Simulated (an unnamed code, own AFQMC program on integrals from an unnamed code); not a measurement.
**H₃O+ (triplet): quantum Monte Carlo beside coupled cluster, 6-31G**

How near does AFQMC come to the top of the ladder for H₃O+ (triplet)?

The runs use the unnamed code, Gaussian basis, and an in-house AFQMC program on its integrals; all values are calculated; 6-31G, frozen cores.

The runs, in order: Full CI; PBE (unrestricted); r2SCAN (unrestricted); PBE0 (unrestricted); B3LYP (unrestricted); wB97M-V (unrestricted); B2PLYP (unrestricted); CCSD(T) on UHF; Full CI; Full CI (quintet); CCSDT(Q) on UHF; CCSDTQ on UHF; CCSD(T) on UHF; CCSD(T) on UHF; Phaseless AFQMC, CISD trial on UHF; Phaseless AFQMC, single-determinant trial on UHF; Free-projection AFQMC, CISD trial on UHF; Phaseless AFQMC, CISD trial on UHF.

1 further run of the same task is left out (it didn't finish).

**1. The geometry**

The geometry is a PBE0/def2-TZVP stationary point (not a proven minimum) of the parent state, kept for this charge and spin.

4 atoms, charge 1, spin multiplicity 3.

Atoms are counted from 1 here; the program's logs count them from 0.

Bond lengths: O1–H2 0.978 Å, O1–H3 0.978 Å, O1–H4 0.978 Å. Angles: H2–O1–H3 113.0°, H2–O1–H4 113.0°, H3–O1–H4 113.0°.

**2. Full CI**

File in.yaml:

```yaml
crystal:
  periodic: [false, false, false]
  atoms:
    - {symbol: O, position_ang: [0.000157, -0.000104, -0.041923]}
    - {symbol: H, position_ang: [0.941031, 0.014170, 0.225305]}
    - {symbol: H, position_ang: [-0.483545, 0.809421, 0.218000]}
    - {symbol: H, position_ang: [-0.459974, -0.821935, 0.222149]}
basis:
  gaussian: {orbitals: 6-31G}
total_charge: 1
magnetization: {spin_polarized: false, initial_magnetization: 2}
correlation: {method: fci, electrons: outside_noble_gas}
```

Command:

```
> dft run in.yaml --threads 1 --pin off --events-out ev --progress --plain --max-ram 1843MiB
```

Log:

```text
Functional definition: HF
  name "HF"
  cite "Fock, Z. Phys. 61, 126 (1930) doi:10.1007/BF01340294"
  parent pbe
  exchange = exact_x
  correlation = 0
282 factors; integrals over basis functions are off by at most 2.2e-8 eV
mean field evaluation 1: about -2063.9083 eV, gradient 2.2e1 eV
mean field evaluation 2: about -2063.9206 eV, gradient 2.1e1 eV
mean field evaluation 4: about -2064.8423 eV, gradient 1.4e0 eV
mean field evaluation 8: about -2064.8457 eV, gradient 2.0e-4 eV
mean field -2064.84570040 eV, -75.8816798870 hartree, gradient 2.5e-6 eV, S^2 2.000000; 0 other end points of the search recorded, 0 dependent functions left out
mean field evaluation 16: about -2064.8873 eV, gradient 2.0e-1 eV
1 core orbitals not correlated: weight in the atoms' cores, before any rotation towards them, 1.000 or more for the frozen orbitals, at most 0.000 for the correlated occupied ones
reference -2064.84570040 eV, -75.8816798870 hartree; 5, 3 occupied and 9, 11 virtual orbitals, 282 factors
state -2068.05410761 eV, -75.9995866774 hartree
Total energy: -2068.05410761 eV, -75.9995866774 hartree
```

It took 2.5 s on 1 thread of Arm Neoverse V1, shared host.

From the report: 501,761 determinants, symmetry A'.

**3. PBE (unrestricted)**

Changes to in.yaml since step 2:

```diff
@@ -10,3 +10,4 @@
 total_charge: 1
-magnetization: {spin_polarized: false, initial_magnetization: 2}
-correlation: {method: fci, electrons: outside_noble_gas}
+magnetization: {spin_polarized: true, initial_magnetization: 2}
+hamiltonian: {xc: {name: PBE}}
+output: {orbitals: {seedname: orbitals}}
```

Launched as before.

Log:

```text
Functional definition: PBE
  name "PBE"
  cite "Perdew, Burke & Ernzerhof, Phys. Rev. Lett. 77, 3865 (1996) doi:10.1103/PhysRevLett.77.3865"
  parent pbe
  parameter kappa = 0.804
  parameter beta = 0.06672455060314922
  exchange = pbe_x(kappa = kappa, mu = beta*pi^2/3)
  correlation = pbe_c(beta = beta)
171 factors; integrals over basis functions are off by at most 2.9e-4 eV
mean field evaluation 1: about -2066.9980 eV, gradient 4.1e1 eV
mean field evaluation 2: about -2061.8058 eV, gradient 5.6e1 eV
mean field evaluation 4: about -2073.2551 eV, gradient 1.7e-1 eV
mean field evaluation 8: about -2073.2439 eV, gradient 2.8e-3 eV
mean field -2073.24385773 eV, -76.1903064766 hartree, gradient 7.5e-6 eV, S^2 2.000218; 0 other end points of the search recorded, 0 dependent functions left out
reference -2073.24388109 eV, -76.1903073348 hartree; 6, 4 occupied and 9, 11 virtual orbitals, 171 factors
Total energy: -2073.24388109 eV, -76.1903073348 hartree
```

It took 0.36 s on 1 thread of Arm Neoverse V1, shared host.

From the report: ⟨S²⟩ of the determinant 2.000 (pure triplet: 2.00).

**4. r2SCAN (unrestricted)**

Changes to in.yaml since step 3:

```diff
@@ -11,3 +11,2 @@
 magnetization: {spin_polarized: true, initial_magnetization: 2}
-hamiltonian: {xc: {name: PBE}}
-output: {orbitals: {seedname: orbitals}}
+hamiltonian: {xc: {name: r2SCAN}}
```

The command is unchanged.

Log:

```text
Functional definition: r2SCAN
  name "r2SCAN"
  cite "Furness, Kaplan, Ning, Perdew & Sun, J. Phys. Chem. Lett. 11, 8208 (2020) doi:10.1021/acs.jpclett.0c02405"
  cite "Furness, Kaplan, Ning, Perdew & Sun, J. Phys. Chem. Lett. 11, 9248 (2020) doi:10.1021/acs.jpclett.0c03077"
  parent r2scan
  parameter k0 = 0.174
  parameter k1 = 0.065
  parameter a1 = 4.9479
  exchange = r2scan_x(k0 = k0, k1 = k1, a1 = a1)
  correlation = r2scan_c
171 factors; integrals over basis functions are off by at most 2.9e-4 eV
mean field evaluation 1: about -2069.2472 eV, gradient 3.7e1 eV
mean field evaluation 2: about -2066.9699 eV, gradient 4.6e1 eV
mean field evaluation 4: about -2074.3800 eV, gradient 4.3e-1 eV
mean field evaluation 8: about -2074.3705 eV, gradient 1.2e-2 eV
mean field -2074.37050406 eV, -76.2317099653 hartree, gradient 1.2e-5 eV, S^2 2.001169; 0 other end points of the search recorded, 0 dependent functions left out
reference -2074.37050948 eV, -76.2317101646 hartree; 6, 4 occupied and 9, 11 virtual orbitals, 171 factors
Total energy: -2074.37050948 eV, -76.2317101646 hartree
```

Wall time 1.5 s (1 thread of Arm Neoverse V1, shared host).

From the report: ⟨S²⟩ of the determinant 2.001 (pure triplet: 2.00).

**5. PBE0 (unrestricted)**

Changes to in.yaml since step 4:

```diff
@@ -11,2 +11,3 @@
 magnetization: {spin_polarized: true, initial_magnetization: 2}
-hamiltonian: {xc: {name: r2SCAN}}
+hamiltonian: {xc: {name: PBE0}}
+output: {orbitals: {seedname: orbitals}}
```

The command is unchanged.

Log:

```text
Functional definition: PBE0
  name "PBE0"
  cite "Adamo & Barone, J. Chem. Phys. 110, 6158 (1999) doi:10.1063/1.478522"
  cite "Perdew, Burke & Ernzerhof, Phys. Rev. Lett. 77, 3865 (1996) doi:10.1103/PhysRevLett.77.3865"
  parent pbe
  parameter a = 0.25
  parameter kappa = 0.804
  parameter beta = 0.06672455060314922
  exchange = (1 - a)*pbe_x(kappa = kappa, mu = beta*pi^2/3) + a*exact_x
  correlation = pbe_c(beta = beta)
171 factors; integrals over basis functions are off by at most 2.9e-4 eV
mean field evaluation 1: about -2069.1362 eV, gradient 3.4e1 eV
mean field evaluation 2: about -2068.9753 eV, gradient 3.5e1 eV
mean field evaluation 4: about -2073.2111 eV, gradient 3.0e-1 eV
mean field evaluation 8: about -2073.2051 eV, gradient 5.6e-3 eV
mean field -2073.20512851 eV, -76.1888832040 hartree, gradient 6.3e-5 eV, S^2 2.000419; 0 other end points of the search recorded, 0 dependent functions left out
reference -2073.20514608 eV, -76.1888838494 hartree; 6, 4 occupied and 9, 11 virtual orbitals, 171 factors
Total energy: -2073.20514608 eV, -76.1888838494 hartree
```

Wall time 0.33 s (1 thread of Arm Neoverse V1, shared host).

From the report: ⟨S²⟩ of the determinant 2.000 (pure triplet: 2.00).

**6. B3LYP (unrestricted)**

Changes to in.yaml since step 5:

```diff
@@ -11,3 +11,2 @@
 magnetization: {spin_polarized: true, initial_magnetization: 2}
-hamiltonian: {xc: {name: PBE0}}
-output: {orbitals: {seedname: orbitals}}
+hamiltonian: {xc: {name: B3LYP}}
```

The command is unchanged.

Log, shortened:

```text
Functional definition: B3LYP
  name "B3LYP"
  cite "Stephens, Devlin, Chabalowski & Frisch, J. Phys. Chem. 98, 11623 (1994) doi:10.1021/j100096a001"
  cite "Becke, Phys. Rev. A 38, 3098 (1988) doi:10.1103/PhysRevA.38.3098"
  cite "Lee, Yang & Parr, Phys. Rev. B 37, 785 (1988) doi:10.1103/PhysRevB.37.785"
  cite "Vosko, Wilk & Nusair, Can. J. Phys. 58, 1200 (1980) doi:10.1139/p80-159"
[...]
171 factors; integrals over basis functions are off by at most 2.9e-4 eV
[...]
mean field -2075.53277940 eV, -76.2744227963 hartree, gradient 8.9e-5 eV, S^2 2.000377; 0 other end points of the search recorded, 0 dependent functions left out
reference -2075.53293677 eV, -76.2744285797 hartree; 6, 4 occupied and 9, 11 virtual orbitals, 171 factors
Total energy: -2075.53293677 eV, -76.2744285797 hartree
```

Wall time 0.36 s (1 thread of Arm Neoverse V1, shared host).

From the report: ⟨S²⟩ of the determinant 2.000 (pure triplet: 2.00).

**7. wB97M-V (unrestricted)**

Changes to in.yaml since step 6:

```diff
@@ -11,2 +11,3 @@
 magnetization: {spin_polarized: true, initial_magnetization: 2}
-hamiltonian: {xc: {name: B3LYP}}
+hamiltonian: {xc: {name: wB97M-V}}
+output: {orbitals: {seedname: orbitals}}
```

Same command.

Log, shortened:

```text
Functional definition: wB97M-V
  name "wB97M-V"
  cite "Mardirossian & Head-Gordon, J. Chem. Phys. 144, 214110 (2016) doi:10.1063/1.4952647"
  cite "Becke, J. Chem. Phys. 107, 8554 (1997) doi:10.1063/1.475007"
  cite "Vydrov & Van Voorhis, J. Chem. Phys. 133, 244103 (2010) doi:10.1063/1.3521275"
  # Of w^i u^j: cxij and so on, Table III.
[...]
  gx(w, u) = 1 - cx + cx01*u + cx10*w
  gss(w, u) = css00 + css04*u^4 + css10*w + css20*w^2 + css43*w^4*u^3
  gos(w, u) = cos00 + cos10*w + (cos20 + cos21*u)*w^2 + (cos60 + cos61*u)*w^6
[...]
      + integral(e_c_pw_mod_opposite_spin*gos(b97_w_opposite, b97_u_opposite)) + vv10(b, c)
171 factors; integrals over basis functions are off by at most 2.9e-4 eV
78 factors; integrals over basis functions are off by at most 4.8e-6 eV
[...]
mean field -2074.30194756 eV, -76.2291905604 hartree, gradient 5.2e-5 eV, S^2 2.000459; 0 other end points of the search recorded, 0 dependent functions left out
reference -2074.30196454 eV, -76.2291911846 hartree; 6, 4 occupied and 9, 11 virtual orbitals, 171 factors
Total energy: -2074.30196454 eV, -76.2291911846 hartree
```

Run time: 1.3 s. Hardware: 1 thread of Arm Neoverse V1, shared host.

From the report: ⟨S²⟩ of the determinant 2.000 (pure triplet: 2.00).

**8. B2PLYP (unrestricted)**

Changes to in.yaml since step 7:

```diff
@@ -11,3 +11,3 @@
 magnetization: {spin_polarized: true, initial_magnetization: 2}
-hamiltonian: {xc: {name: wB97M-V}}
-output: {orbitals: {seedname: orbitals}}
+hamiltonian: {xc: {name: B2PLYP}}
+correlation: {electrons: outside_noble_gas}
```

The command is unchanged.

Log, shortened:

```text
Functional definition: B2PLYP
  name "B2PLYP"
  cite "Grimme, J. Chem. Phys. 124, 034108 (2006) doi:10.1063/1.2148954"
  cite "Becke, Phys. Rev. A 38, 3098 (1988) doi:10.1103/PhysRevA.38.3098"
  cite "Lee, Yang & Parr, Phys. Rev. B 37, 785 (1988) doi:10.1103/PhysRevB.37.785"
[...]
171 factors; integrals over basis functions are off by at most 2.9e-4 eV
[...]
mean field -2071.92785304 eV, -76.1419441959 hartree, gradient 6.2e-6 eV, S^2 2.000737; 0 other end points of the search recorded, 0 dependent functions left out
1 core orbitals not correlated: weight in the atoms' cores, before any rotation towards them, 1.000 or more for the frozen orbitals, at most 0.000 for the correlated occupied ones
reference -2071.92795336 eV, -76.1419478827 hartree; 5, 3 occupied and 9, 11 virtual orbitals, 171 factors
second order -3.32321117 eV of doubles, -0.00000000 eV of singles
Total energy: -2072.82522037 eV, -76.1749218373 hartree
```

Run time: 0.33 s. Hardware: 1 thread of Arm Neoverse V1, shared host.

From the report: ⟨S²⟩ of the determinant 2.001 (pure triplet: 2.00).

**9. CCSD(T) on UHF**

Changes to in.yaml since step 8:

```diff
@@ -11,3 +11,2 @@
 magnetization: {spin_polarized: true, initial_magnetization: 2}
-hamiltonian: {xc: {name: B2PLYP}}
-correlation: {electrons: outside_noble_gas}
+correlation: {method: ccsd_t, electrons: outside_noble_gas, hamiltonian_folder: ham}
```

Same command.

Log, shortened:

```text
Functional definition: HF
  name "HF"
  cite "Fock, Z. Phys. 61, 126 (1930) doi:10.1007/BF01340294"
  parent pbe
[...]
171 factors; integrals over basis functions are off by at most 2.9e-4 eV
[...]
mean field -2064.88697355 eV, -75.8831966473 hartree, gradient 1.8e-6 eV, S^2 2.001617; 2 other end points of the search recorded, 0 dependent functions left out
determinant -2064.88697355 eV, -75.8831966473 hartree, with singles and doubles -2068.00577368 eV, -75.9978104380 hartree
determinant -2062.19185987 eV, -75.7841530463 hartree, with singles and doubles -2065.21543444 eV, -75.8952673623 hartree
determinant -2062.17687711 eV, -75.7836024402 hartree, with singles and doubles -2065.20968084 eV, -75.8950559214 hartree
1 core orbitals not correlated: weight in the atoms' cores, before any rotation towards them, 1.000 or more for the frozen orbitals, at most 0.000 for the correlated occupied ones
reference -2064.88697355 eV, -75.8831966473 hartree; 5, 3 occupied and 9, 11 virtual orbitals, 171 factors
second order -2.74611189 eV of doubles, -0.00000000 eV of singles
cycle   1  -3.11879283 eV  change    7.3e-6 eV  update   4.0e-4
[...]
cycle   7  -3.11882174 eV  change    1.1e-6 eV  update   9.2e-7
perturbative correction -0.03604013 eV, -0.0013244504 hartree
Total energy: -2068.04183542 eV, -75.9991356825 hartree
```

Run time: 0.36 s. Hardware: 1 thread of Arm Neoverse V1, shared host.

From the report: ⟨S²⟩ of the determinant 2.002 (pure triplet: 2.00); correlation -3.1549 eV; T1 0.008; largest double amplitude 0.04.

This run also writes the integrals to the folder ham.

**10. Full CI**

File in.yaml:

```yaml
hamiltonian:
  integrals:
    folder: ../ham
correlation: {method: fci}
```

Same command.

Log:

```text
Functional definition: HF
  name "HF"
  cite "Fock, Z. Phys. 61, 126 (1930) doi:10.1007/BF01340294"
  parent pbe
  exchange = exact_x
  correlation = 0
reference -2064.88697355 eV, -75.8831966473 hartree; 5, 3 occupied and 9, 11 virtual orbitals, 171 factors
state -2068.05405373 eV, -75.9995846972 hartree
Total energy: -2068.05405373 eV, -75.9995846972 hartree
```

It took 4 s on 1 thread of Arm Neoverse V1, shared host.

From the report: 364,440 determinants.

**11. Full CI (quintet)**

File in.yaml:

```yaml
crystal:
  periodic: [false, false, false]
  atoms:
    - {symbol: O, position_ang: [0.000157, -0.000104, -0.041923]}
    - {symbol: H, position_ang: [0.941031, 0.014170, 0.225305]}
    - {symbol: H, position_ang: [-0.483545, 0.809421, 0.218000]}
    - {symbol: H, position_ang: [-0.459974, -0.821935, 0.222149]}
basis:
  gaussian: {orbitals: 6-31G}
total_charge: 1
magnetization: {spin_polarized: false, initial_magnetization: 4}
correlation: {method: fci, electrons: outside_noble_gas}
```

The command is unchanged.

Log, shortened:

```text
Functional definition: HF
  name "HF"
  cite "Fock, Z. Phys. 61, 126 (1930) doi:10.1007/BF01340294"
  parent pbe
[...]
282 factors; integrals over basis functions are off by at most 2.2e-8 eV
[...]
mean field -2047.50315907 eV, -75.2443532483 hartree, gradient 8.9e-7 eV, S^2 6.000000; 12 other end points of the search recorded, 0 dependent functions left out
[...]
determinant -2047.50315907 eV, -75.2443532483 hartree, with singles and doubles -2049.86547173 eV, -75.3311666372 hartree
determinant -2047.40159894 eV, -75.2406209824 hartree, with singles and doubles -2049.83636675 eV, -75.3300970490 hartree
determinant -2046.18905597 eV, -75.1960608503 hartree, with singles and doubles -2048.78238616 eV, -75.2913639770 hartree
determinant -2046.11033018 eV, -75.1931677309 hartree, with singles and doubles -2048.72717013 eV, -75.2893348250 hartree
determinant -2047.50315907 eV, -75.2443532483 hartree, with singles and doubles -2049.93061130 eV, -75.3335604722 hartree
determinant -2047.40159894 eV, -75.2406209824 hartree, with singles and doubles -2049.91729217 eV, -75.3330710035 hartree
1 core orbitals not correlated: weight in the atoms' cores, before any rotation towards them, 1.000 or more for the frozen orbitals, at most 0.000 for the correlated occupied ones
reference -2047.50315907 eV, -75.2443532483 hartree; 6, 2 occupied and 8, 12 virtual orbitals, 282 factors
state -2050.30640232 eV, -75.3473705377 hartree
Total energy: -2050.30640232 eV, -75.3473705377 hartree
```

Run time: 2 s. Hardware: 1 thread of Arm Neoverse V1, shared host.

From the report: 136,785 determinants, symmetry A'.

**12. CCSDT(Q) on UHF**

Changes to in.yaml since step 11:

```diff
@@ -10,3 +10,3 @@
 total_charge: 1
-magnetization: {spin_polarized: false, initial_magnetization: 4}
-correlation: {method: fci, electrons: outside_noble_gas}
+magnetization: {spin_polarized: true, initial_magnetization: 2}
+correlation: {method: ccsdt_q, electrons: outside_noble_gas}
```

Launched as before.

Log, shortened:

```text
Functional definition: HF
  name "HF"
  cite "Fock, Z. Phys. 61, 126 (1930) doi:10.1007/BF01340294"
  parent pbe
[...]
282 factors; integrals over basis functions are off by at most 2.2e-8 eV
[...]
mean field -2064.88714035 eV, -75.8832027772 hartree, gradient 1.9e-6 eV, S^2 2.001617; 2 other end points of the search recorded, 0 dependent functions left out
determinant -2064.88714035 eV, -75.8832027772 hartree, with singles and doubles -2068.00598181 eV, -75.9978180867 hartree
determinant -2062.19185862 eV, -75.7841530005 hartree, with singles and doubles -2065.21547241 eV, -75.8952687578 hartree
determinant -2062.17687636 eV, -75.7836024125 hartree, with singles and doubles -2065.20971924 eV, -75.8950573327 hartree
1 core orbitals not correlated: weight in the atoms' cores, before any rotation towards them, 1.000 or more for the frozen orbitals, at most 0.000 for the correlated occupied ones
reference -2064.88714035 eV, -75.8832027772 hartree; 5, 3 occupied and 9, 11 virtual orbitals, 282 factors
second order -2.74618886 eV of doubles, -0.00000000 eV of singles
cycle   1  -2.97811507 eV  change   -2.3e-1 eV  update   4.0e-2
[...]
cycle  13  -3.16176253 eV  change   -3.5e-7 eV  update   3.1e-7
perturbative correction -0.00495185 eV, -0.0001819771 hartree
Total energy: -2068.05385473 eV, -75.9995773840 hartree
```

Wall time 2.1 s (1 thread of Arm Neoverse V1, shared host).

From the report: ⟨S²⟩ of the determinant 2.002 (pure triplet: 2.00); correlation -3.1667 eV; T1 0.007; largest double amplitude 0.04.

**13. CCSDTQ on UHF**

Changes to in.yaml since step 12:

```diff
@@ -11,2 +11,2 @@
 magnetization: {spin_polarized: true, initial_magnetization: 2}
-correlation: {method: ccsdt_q, electrons: outside_noble_gas}
+correlation: {method: ccsdtq, electrons: outside_noble_gas}
```

The command is unchanged.

Log, shortened:

```text
Functional definition: HF
  name "HF"
  cite "Fock, Z. Phys. 61, 126 (1930) doi:10.1007/BF01340294"
  parent pbe
[...]
282 factors; integrals over basis functions are off by at most 2.2e-8 eV
[...]
mean field -2064.88714035 eV, -75.8832027772 hartree, gradient 1.9e-6 eV, S^2 2.001617; 2 other end points of the search recorded, 0 dependent functions left out
determinant -2064.88714035 eV, -75.8832027772 hartree, with singles and doubles -2068.00598181 eV, -75.9978180867 hartree
determinant -2062.19185862 eV, -75.7841530005 hartree, with singles and doubles -2065.21547241 eV, -75.8952687578 hartree
determinant -2062.17687636 eV, -75.7836024125 hartree, with singles and doubles -2065.20971924 eV, -75.8950573327 hartree
1 core orbitals not correlated: weight in the atoms' cores, before any rotation towards them, 1.000 or more for the frozen orbitals, at most 0.000 for the correlated occupied ones
reference -2064.88714035 eV, -75.8832027772 hartree; 5, 3 occupied and 9, 11 virtual orbitals, 282 factors
second order -2.74618886 eV of doubles, -0.00000000 eV of singles
cycle   1  -2.97811522 eV  change   -2.3e-1 eV  update   4.0e-2
[...]
cycle  13  -3.16697447 eV  change   -4.9e-7 eV  update   5.7e-7
Total energy: -2068.05411482 eV, -75.9995869421 hartree
```

Wall time 13 s (1 thread of Arm Neoverse V1, shared host).

From the report: ⟨S²⟩ of the determinant 2.002 (pure triplet: 2.00); correlation -3.1670 eV; T1 0.007; largest double amplitude 0.04.

**14. CCSD(T) on UHF**

Changes to in.yaml since step 13:

```diff
@@ -8,5 +8,5 @@
 basis:
-  gaussian: {orbitals: 6-31G}
+  gaussian: {orbitals: def2-TZVPP}
 total_charge: 1
 magnetization: {spin_polarized: true, initial_magnetization: 2}
-correlation: {method: ccsdtq, electrons: outside_noble_gas}
+correlation: {method: ccsd_t, electrons: outside_noble_gas}
```

Launched as before.

Log, shortened:

```text
Functional definition: HF
  name "HF"
  cite "Fock, Z. Phys. 61, 126 (1930) doi:10.1007/BF01340294"
  parent pbe
[...]
437 factors; integrals over basis functions are off by at most 9.7e-4 eV
[...]
mean field -2067.11496933 eV, -75.9650739819 hartree, gradient 3.2e-6 eV, S^2 2.004325; 2 other end points of the search recorded, 0 dependent functions left out
determinant -2067.11496933 eV, -75.9650739819 hartree, with singles and doubles -2073.44655592 eV, -76.1977554974 hartree
determinant -2064.53223076 eV, -75.8701600900 hartree, with singles and doubles -2070.80896062 eV, -76.1008256582 hartree
determinant -2064.51762191 eV, -75.8696232247 hartree, with singles and doubles -2070.80441104 eV, -76.1006584639 hartree
1 core orbitals not correlated: weight in the atoms' cores, before any rotation towards them, 1.000 or more for the frozen orbitals, at most 0.000 for the correlated occupied ones
reference -2067.11496933 eV, -75.9650739819 hartree; 5, 3 occupied and 67, 69 virtual orbitals, 437 factors
second order -5.83778045 eV of doubles, -0.00000000 eV of singles
cycle   1  -6.27767739 eV  change   -6.0e-1 eV  update   1.6e-2
[...]
cycle   8  -6.29537091 eV  change    2.0e-6 eV  update   5.0e-6
perturbative correction -0.16389088 eV, -0.0060228786 hartree
Total energy: -2073.57423112 eV, -76.2024474745 hartree
```

Wall time 3.1 s (1 thread of Arm Neoverse V1, shared host).

From the report: ⟨S²⟩ of the determinant 2.004 (pure triplet: 2.00); correlation -6.4593 eV; T1 0.010; largest double amplitude 0.03.

[end of part 1 of 2]
